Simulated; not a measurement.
# CHSi (doublet): trial inputs and their diagnosis at distance Si1–C2 = 1.683 Å

2 inputs are run for CHSi (doublet) as typed; the log has to tell whether the result can be used and what must change.

Computed with an electronic-structure code, Gaussian basis. Level: the settings change from run to run.

26 further runs of the same task are left out: 6 for a known fault of the program, 3 for a mislabelled method, 12 that didn't finish, 5 set aside as unsound or not needed.

## Step 1: The geometry

The geometry derives from a PBE0/def2-TZVP stationary point (not a proven minimum). One bond is set to the value named and the two fragments are kept rigid.

3 atoms, charge 0, spin multiplicity 2.

Atoms are counted from 1 here; the program's logs count them from 0.

Bond lengths: Si1–C2 1.682 Å, C2–H3 1.079 Å. Angles: Si1–C2–H3 180.0°.

Coordinates:

```xyz
3
CHSi
Si    0.0000    0.0000    1.4814
C     0.0000    0.0000   -0.2010
H     0.0000    0.0000   -1.2804
```

## Step 2: Try 1

in.yaml

```yaml
crystal:
  periodic: [false, false, false]
  atoms:
    - {symbol: Si, position_ang: [0.000000, 0.000000, 1.481442]}
    - {symbol: C, position_ang: [0.000000, 0.000000, -0.201009]}
    - {symbol: H, position_ang: [0.000000, 0.000000, -1.280432]}
basis:
  gaussian: {orbitals: def2-mTZVP}
magnetization: {spin_polarized: false, initial_magnetization: 1}
hamiltonian: {xc: r2scan}
correlation: {active_space: {window: {electrons: 3, orbitals: 3}}}
```

On the command line:

```
> dft run in.yaml --threads 1 --pin off --events-out ev --progress --plain --max-ram 2393MiB
```

The log of the run:

```text
Error: invalid value for `correlation.active_space`: it starts from restricted Hartree–Fock orbitals; set hamiltonian.xc: hf without magnetization.spin_polarized
```

Wall time 0.03 s (1 thread of Arm Neoverse N1, shared host).

Diagnosis: The run was refused. An active space is asked on a functional's orbitals. Cure: start from Hartree-Fock.

## Step 3: Try 2

in.yaml

```yaml
crystal:
  periodic: [false, false, false]
  atoms:
    - {symbol: Si, position_ang: [0.000000, 0.000000, 1.481442]}
    - {symbol: C, position_ang: [0.000000, 0.000000, -0.201009]}
    - {symbol: H, position_ang: [0.000000, 0.000000, -1.280432]}
basis:
  gaussian: {orbitals: STO-3G}
magnetization: {spin_polarized: false, initial_magnetization: 1}
correlation: {active_space: {ras: {orbitals: [4, 1, 4], electrons: 29, max_holes: 2, max_particles: 2}, fixed_orbitals: true}}
accuracy: high
scf: {omitted_lower_state_checks: [cluster_reference]}
```

Same command.

The log of the run:

```text
Functional definition: HF
  name "HF"
  cite "Fock, Z. Phys. 61, 126 (1930) doi:10.1007/BF01340294"
  parent pbe
  exchange = exact_x
  correlation = 0
these checks for a lower state are left out or cut short: cluster_reference
242 factors; integrals over basis functions are off by at most 8.8e-9 eV
mean field evaluation 1: about -8799.4323 eV, gradient 1.0e1 eV
mean field evaluation 2: about -8799.4418 eV, gradient 9.9e0 eV
mean field evaluation 4: about -8799.8592 eV, gradient 2.5e0 eV
mean field evaluation 8: about -8799.9193 eV, gradient 1.9e-3 eV
mean field evaluation 16: about -8796.5600 eV, gradient 4.3e-1 eV
mean field evaluation 32: about -8779.0289 eV, gradient 2.6e1 eV
mean field evaluation 64: about -8796.5664 eV, gradient 1.8e-2 eV
mean field -8799.91885011 eV, -323.3910529423 hartree, gradient 2.3e-8 eV, S^2 0.750000; 9 other end points of the search recorded, 0 dependent functions left out
reference -8799.91885011 eV, -323.3910529423 hartree; 11, 10 occupied and 4, 5 virtual orbitals, 242 factors
Error: 29 electrons in 9 orbitals form no window around the highest filled level of the reference
```

It took 0.27 s on 1 thread of Arm Neoverse N1, shared host.

What is wrong: The run stopped with an error. The electron count of the restricted space is wrong. Fix: count the correlated electrons again.

## Step 4: Summary

```
try                   level                ended                                                cause    time
  1  CASSCF(3,3)/def2-mTZVP              refused  an active space is asked on a functional's orbitals  0.03 s
  2             CISD/STO-3G  stopped by an error  the electron count of the restricted space is wrong  0.27 s
```

1 refused, 1 stopped by an error.
